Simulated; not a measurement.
Rock-salt SrS, treated with LDA (PAW).

Numerical settings: plane-wave cutoff 520 eV, 10×10×10 k mesh, Fermi–Dirac smearing 0.01 eV, scalar-relativistic PAW data made under PBE.

Results at a series of volumes:

```tsv
V (Å³/atom)	E − E_lowest (meV/atom)	P (GPa)
24.182	18.83	4.13
24.696	8.06	2.60
25.211	1.94	1.23
25.725	0.00	0.00
26.240	1.81	-1.11
26.754	7.00	-2.10
27.269	15.22	-3.00
```

Task: Estimate the bulk modulus from the pressures at 25.211 and 26.240 Å³/atom, and compare it with a fit to all energies.

Result: B = −V dP/dV. Between V = 25.211 and 26.240 Å³/atom, dP/dV = (-1.11 − (1.23))/(26.240 − 25.211) = -2.27 GPa per Å³/atom; at the midpoint 25.725 Å³/atom this gives B ≈ 58.5 GPa. The third-order Birch–Murnaghan fit gives V0 = 25.725 Å³/atom, B0 = 58.4 GPa, B′ = 4.3, which lies within 1 % of that estimate.

Measured, for comparison: equilibrium volume per atom 27.32 Å³/atom (temperature not stated, not corrected to a static lattice; as tabulated in Roshan et al. (2021), arXiv:2110.13857). Computed less measured: equilibrium volume per atom -5.9 %.

Cost on a shared machine: about 24 core-seconds (a rough figure).
